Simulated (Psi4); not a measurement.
# BHLYP/6-311+G(d,p) run of C2H4F2 (1,1-difluoroethane), part 2 of 2

Psi4 1.11.

**3. The doublet cation at the same level**

Input file input.in:

```
memory 1600 mb

molecule {
  1 2
  C      0.003300     0.777600     0.023300
  C     -0.052000    -0.718200    -0.008200
  F      0.925500    -1.243400     0.779100
  F      0.168200    -1.172100    -1.271900
  H      0.981400     1.111900    -0.325400
  H     -0.157200     1.132800     1.041800
  H     -0.771000     1.190600    -0.624000
  H     -1.006100    -1.136400     0.329500
  symmetry c1
}

set {
  basis 6-311+G**
  reference uks
  puream true
  e_convergence 1e-09
  d_convergence 1e-08
  scf_type pk
  dft_radial_points 99
  dft_spherical_points 590
  maxiter 200
}

e_tot, wfn = gradient('bhhlyp', return_wfn=True)
oeprop(wfn, 'WIBERG_LOWDIN_INDICES', 'MULLIKEN_CHARGES', 'DIPOLE')
print_variables()
```

The run is started by

```
psi4 -i input.in -o input.out -n 1
```

input.out:

```text
Psi4 1.11 release

gradient() will perform analytic gradient computation.

   => Loading Basis Set <=

    Name: 6-311+G**
    Role: ORBITAL
    Keyword: BASIS

         ---------------------------------------------------------
                                   SCF
                              UKS Reference
                        1 Threads,   1525 MiB Core
         ---------------------------------------------------------

  ==> Geometry <==

    Molecular point group: c1
    Full point group: C1

    Geometry (in Angstrom), charge = 1, multiplicity = 2:

       Center              X                  Y                   Z               Mass
    ------------   -----------------  -----------------  -----------------  -----------------
         C           -0.287997117223     1.426731955686     0.155910371063    12.000000000000
         C           -0.343297117223    -0.069068044314     0.124410371063    12.000000000000
         F            0.634202882777    -0.594268044314     0.911710371063    18.998403162730
[... 4 lines of this table left out ...]
         H           -1.297397117223    -0.487268044314     0.462110371063     1.007825032230

  Running in c1 symmetry.

  Rotational constants: A =      0.31832  B =      0.30108  C =      0.17357 [cm^-1]
  Rotational constants: A =   9542.84746  B =   9026.21239  C =   5203.55784 [MHz]
  Nuclear repulsion =  132.710581920423635

  Charge       = 1
  Multiplicity = 2
  Electrons    = 33
  Nalpha       = 17
  Nbeta        = 16

  ==> Algorithm <==

  SCF Algorithm Type is PK.
  DIIS enabled.
  MOM disabled.
  Fractional occupation disabled.
  Guess Type is SAD.
  Energy threshold   = 1.00e-09
  Density threshold  = 1.00e-08
  Integral threshold = 1.00e-12

  ==> Primary Basis <==

  Basis Set: 6-311+G**
    Blend: 6-311+G**
    Number of shells: 56
    Number of basis functions: 112
    Number of Cartesian functions: 116
    Spherical Harmonics?: true
    Max angular momentum: 2

  ==> DFT Potential <==

   => LibXC <=

    Version 7.1.2

   => Composite Functional: BHANDHLYP <=

    BHandHLYP Hyb-GGA Exchange-Correlation Functional

    Defined through Gaussian implementation.

    Deriv               =              1
    GGA                 =           TRUE
    Meta                =          FALSE

    Exchange Hybrid     =           TRUE
    MP2 Hybrid          =          FALSE

   => Exchange Functionals <=

    0.5000         Becke 88

   => Exact (HF) Exchange <=

    0.5000               HF

   => Correlation Functionals <=

    1.0000   Lee, Yang & Parr

   => LibXC Density Thresholds  <==

    XC_HYB_GGA_XC_BHANDHLYP:  1.00E-15

   => Molecular Quadrature <=

    Radial Scheme          =       TREUTLER
    Pruning Scheme         =           NONE
    Nuclear Scheme         =       TREUTLER

    Blocking Scheme        =         OCTREE
    BS radius alpha        =              1
    Pruning alpha          =              1
    Radial Points          =             99
    Spherical Points       =            590
    Total Points           =         446781
    Total Blocks           =           3178
    Max Points             =            256
    Max Functions          =            112
    Weights Tolerance      =       1.00E-15

  ==> Integral Setup <==

  Using in-core PK algorithm.
   Calculation information:
      Number of atoms:                   8
      Number of AO shells:              56
      Number of primitives:            100
      Number of atomic orbitals:       116
      Number of basis functions:       112

      Integral cutoff                 1.00e-12
      Number of threads:                 1

  Performing in-core PK
  Using 40049912 doubles for integral storage.
  We computed 1205281 shell quartets total.
  Whereas there are 1274406 unique shell quartets.

  ==> DiskJK: Disk-Based J/K Matrices <==

    J tasked:                  Yes
    K tasked:                  Yes
    wK tasked:                  No
    Memory [MiB]:             1029
    Schwarz Cutoff:          1E-12

  Cached 9.1% of DFT collocation blocks in 0.108 [GiB].

  Minimum eigenvalue in the overlap matrix is 1.5616341657E-04.
  Reciprocal condition number of the overlap matrix is 1.7800727979E-05.
    Using symmetric orthogonalization.

  ==> Pre-Iterations <==

  SCF Guess: Superposition of Atomic Densities via on-the-fly atomic UHF (no occupation information).

   -------------------------
    Irrep   Nso     Nmo
   -------------------------
     A        112     112
   -------------------------
    Total     112     112
   -------------------------

  ==> Iterations <==

                        Total Energy        Delta E     RMS |[F,P]|

   @UKS iter SAD:  -277.72142873101120   -2.77721e+02   0.00000e+00
   @UKS iter   1:  -277.67650845875033    4.49203e-02   4.50575e-03 ADIIS/DIIS
   @UKS iter   2:  -277.72540061776061   -4.88922e-02   3.48133e-03 ADIIS/DIIS
   @UKS iter   3:  -277.79747268604712   -7.20721e-02   2.38732e-04 ADIIS/DIIS
   @UKS iter   4:  -277.79858755879661   -1.11487e-03   1.07489e-04 ADIIS/DIIS
   @UKS iter   5:  -277.79899393773377   -4.06379e-04   7.40879e-05 DIIS
   @UKS iter   6:  -277.79925664367056   -2.62706e-04   5.12791e-05 DIIS
   @UKS iter   7:  -277.79942812566060   -1.71482e-04   4.02381e-05 DIIS
   @UKS iter   8:  -277.79952433014432   -9.62045e-05   1.91695e-05 DIIS
   @UKS iter   9:  -277.79954695710262   -2.26270e-05   5.71506e-06 DIIS
   @UKS iter  10:  -277.79954862640267   -1.66930e-06   4.62680e-06 DIIS
   @UKS iter  11:  -277.79954896625969   -3.39857e-07   2.77310e-06 DIIS
   @UKS iter  12:  -277.79954919130165   -2.25042e-07   1.19892e-06 DIIS
   @UKS iter  13:  -277.79954926848893   -7.71873e-08   4.14874e-07 DIIS
   @UKS iter  14:  -277.79954928110726   -1.26183e-08   1.83828e-07 DIIS
   @UKS iter  15:  -277.79954928240670   -1.29944e-09   7.68065e-08 DIIS
   @UKS iter  16:  -277.79954928262407   -2.17369e-10   2.59196e-08 DIIS
   @UKS iter  17:  -277.79954928264232   -1.82467e-11   8.69691e-09 DIIS
  Energy and wave function converged.
[... 8 lines left out ...]
   @Spin Contamination Metric:   6.660054532E-03
   @S^2 Expected:                7.500000000E-01
   @S^2 Observed:                7.566600545E-01
   @S   Expected:                5.000000000E-01
   @S   Observed:                5.000000000E-01
[... 38 lines left out ...]
    Final Occupation by Irrep:
[... 6 lines left out ...]
  @UKS Final Energy:  -277.79954928264232
[... 3 lines left out ...]
    Nuclear Repulsion Energy =            132.7105819204236354
    One-Electron Energy =                -636.9362428191520848
    Two-Electron Energy =                 243.4350044328413389
    DFT Exchange-Correlation Energy =     -17.0088928167551963
    Empirical Dispersion Energy =           0.0000000000000000
    VV10 Nonlocal Energy =                  0.0000000000000000
    Total Energy =                       -277.7995492826422606
[... 23 lines left out ...]
 Dipole X            :          1.4060462           -2.4677971           -1.0617509
 Dipole Y            :         -4.4755452            5.6432636            1.1677184
 Dipole Z            :         -0.6747950            1.1074789            0.4326839
[... 96 lines left out ...]
    Weights Tolerance      =       1.00E-15
[... 1 line left out ...]
  -Total Gradient:
     Atom            X                  Y                   Z
    ------   -----------------  -----------------  -----------------
       1        0.019445887470    -0.081015389799    -0.010042521872
       2       -0.104356804106     0.096530982003     0.041916755056
       3        0.045742244087    -0.022539829460     0.027788872278
[... 4 lines of this table left out ...]
       8        0.025601413736    -0.004740610527    -0.009613296689

	total time  =          9 seconds =       0.15 minutes

Properties will be evaluated at   0.000000,   0.000000,   0.000000 [a0]
OEProp: No title given, name of density matrix used for the following properties is 'SCF alpha density'

 Multipole Moments:

 ------------------------------------------------------------------------------------
     Multipole            Electronic (a.u.)      Nuclear  (a.u.)        Total (a.u.)
 ------------------------------------------------------------------------------------

 L = 1.  Multiply by 2.5417464519 to convert [e a0] to [Debye]
 Dipole X            :          1.4060462           -2.4677971           -1.0617509
 Dipole Y            :         -4.4755452            5.6432636            1.1677184
 Dipole Z            :         -0.6747950            1.1074789            0.4326839
 Magnitude           :                                                    1.6364891

 ------------------------------------------------------------------------------------
  Mulliken Charges: (a.u.)
   Center  Symbol    Alpha    Beta     Spin     Total
       1     C     3.28158  3.05338  0.22819 -0.33496
       2     C     3.01259  2.91433  0.09826  0.07307
       3     F     4.58292  4.35585  0.22707  0.06122
[... 4 lines of this table left out ...]
       8     H     0.41737  0.22208  0.19529  0.36055

   Total alpha = 17.00000, Total beta = 16.00000, Total charge =  1.00000

  Wiberg Bond Indices using Orthogonal Lowdin Orbitals:

  Total Bond Index:
  Irrep: 1 Size: 8 x 8

                 1                   2                   3                   4                   5

    1     0.00000000000000     0.94796477020083     0.16153728865006     0.16158285022496     0.87050273183504
    2     0.94796477020083     0.00000000000000     1.46075893122255     1.46060948541239     0.07019960443583
    3     0.16153728865006     1.46075893122255     0.00000000000000     0.22528585497060     0.02481779612772
[... 4 lines of this table left out ...]
    8     0.09005416090878     0.71503216844408     0.08443655512378     0.08445890160097     0.00498153184032

                 6                   7                   8

    1     0.89512286296446     0.89513138068301     0.09005416090878
    2     0.07367863213411     0.07367511551593     0.71503216844408
    3     0.01454638996749     0.01073960241943     0.08443655512378
[... 4 lines of this table left out ...]
    8     0.00536390131723     0.00535550841404     0.00000000000000

  Alpha Contribution:
  Irrep: 1 Size: 8 x 8

                 1                   2                   3                   4                   5

    1     0.00000000000000     0.56932821498059     0.05662795246693     0.05662747323874     0.45465086330463
    2     0.56932821498059     0.00000000000000     0.66953860668491     0.66942688237310     0.03231734926977
    3     0.05662795246693     0.66953860668491     0.00000000000000     0.06660264785651     0.00615001448027
[... 4 lines of this table left out ...]
    8     0.02812932616304     0.43356541580422     0.03344460217356     0.03344174013902     0.00399296821101

                 6                   7                   8

    1     0.45138809461384     0.45139602774600     0.02812932616304
    2     0.03686489311600     0.03686318283775     0.43356541580422
    3     0.00578090655418     0.00536182824635     0.03344460217356
[... 4 lines of this table left out ...]
    8     0.00170278452410     0.00169956891419     0.00000000000000

  Beta Contribution:
  Irrep: 1 Size: 8 x 8

                 1                   2                   3                   4                   5

    1     0.00000000000000     0.37863655522024     0.10490933618313     0.10495537698622     0.41585186853040
    2     0.37863655522024     0.00000000000000     0.79122032453764     0.79118260303929     0.03788225516606
    3     0.10490933618313     0.79122032453764     0.00000000000000     0.15868320711409     0.01866778164744
[... 4 lines of this table left out ...]
    8     0.06192483474573     0.28146675263985     0.05099195295022     0.05101716146195     0.00098856362932

                 6                   7                   8

    1     0.44373476835062     0.44373535293701     0.06192483474573
    2     0.03681373901810     0.03681193267818     0.28146675263985
    3     0.00876548341331     0.00537777417308     0.05099195295022
[... 4 lines of this table left out ...]
    8     0.00366111679313     0.00365593949985     0.00000000000000

  Atomic Valences:

 #  #
 Irrep: 1
      1:    4.021896045467130
      2:    4.801918707365711
      3:    1.982122418481629
      4:    1.982057240408249
      5:    1.057911627826073
      6:    1.064332951559430
      7:    1.064352662194468
      8:    0.989682727649198

  Variable Map:
  ----------------------------------------------------------------------------
  "CURRENT ENERGY"              =>    -277.799549282642
  "CURRENT REFERENCE ENERGY"    =>    -277.799549282642
  "DD SOLVATION ENERGY"         =>       0.000000000000
  "DFT FUNCTIONAL TOTAL ENERGY" =>    -277.799549282642
  "DFT TOTAL ENERGY"            =>    -277.799549282642
  "DFT VV10 ENERGY"             =>       0.000000000000
  "DFT XC ENERGY"               =>     -17.008892816755
  "GRID ELECTRONS ALPHA"        =>      16.999999776108
  "GRID ELECTRONS BETA"         =>      15.999999964297
  "GRID ELECTRONS TOTAL"        =>      32.999999740405
  "NUCLEAR REPULSION ENERGY"    =>     132.710581920424
  "ONE-ELECTRON ENERGY"         =>    -636.936242819152
  "PCM POLARIZATION ENERGY"     =>       0.000000000000
  "PE ENERGY"                   =>       0.000000000000
  "SCF ITERATION ENERGY"        =>    -277.799549282642
  "SCF ITERATIONS"              =>      17.000000000000
  "SCF TOTAL ENERGY"            =>    -277.799549282642
  "TWO-ELECTRON ENERGY"         =>     243.435004432841
  "XC GRID RADIAL POINTS"       =>      99.000000000000
  "XC GRID SPHERICAL POINTS"    =>     590.000000000000
  "XC GRID TOTAL POINTS"        =>  446781.000000000000

  Array Variable Map:
  ----------------------------------------------------------------------------
  "CURRENT DIPOLE"              =>      -1.061750935911 ... 0.432683921515 1 by 3
  "CURRENT GRADIENT"            =>       0.019445887470 ... -0.009613296689 8 by 3
  "DFT TOTAL GRADIENT"          =>       0.019445887470 ... -0.009613296689 8 by 3
  "DIPOLE"                      =>      -1.061750935911 ... 0.432683921515 1 by 3
  "SCF DIPOLE"                  =>      -1.061750935911 ... 0.432683921515 1 by 3
  "SCF TOTAL ENERGIES"          =>    -277.721428731011 ... -277.799549282642 1 by 18
  "SCF TOTAL GRADIENT"          =>       0.019445887470 ... -0.009613296689 8 by 3

    Psi4 run time: 0:00:49.05
```

Run time: 50 s. Hardware: 1 thread of Intel Xeon Platinum 8488C (Sapphire Rapids), shared host; peak memory 0.65 GiB.

**4. Summary of results**

What follows sums up all 2 parts.

Level: BHLYP/6-311+G**.

```
                                          quantity          value
                      singlet C2H4F2: total energy  -278.27287 Eh
                     singlet C2H4F2: dipole moment         2.54 D
                       singlet C2H4F2: HOMO energy      -11.52 eV
                       singlet C2H4F2: LUMO energy        0.73 eV
                     singlet C2H4F2: HOMO–LUMO gap       12.25 eV
          singlet C2H4F2: largest force on an atom     0.396 eV/Å
                      doublet cation: total energy  -277.79955 Eh
doublet cation: HOMO energy (highest over α and β)      -19.90 eV
 doublet cation: LUMO energy (lowest over α and β)      -14.26 eV
                              doublet cation: ⟨S²⟩          0.757
          doublet cation: largest force on an atom     7.621 eV/Å
vertical ionisation energy (to the doublet cation)      12.880 eV
```

**Reading.** Removing an electron at fixed nuclei costs 12.88 eV (297 kcal/mol). The largest force (singlet C2H4F2) is 0.40 eV/Å: the shape isn't a stationary point for this species at this level. The negative HOMO energy of the first species, 11.52 eV, lies 1.36 eV below that difference. Mulliken charges (singlet C2H4F2) run from -0.38 on C1 to +0.16 on H5; in a basis this large or diffuse they mean little. At BHLYP/6-311+G**: The measured dipole moment is 2.27 D (NIST CCCBDB); the computed value is 0.27 D (12 %) too high. Mulliken charges (doublet cation) run from -0.33 on C1 to +0.36 on H8; in a basis this large or diffuse they mean little.
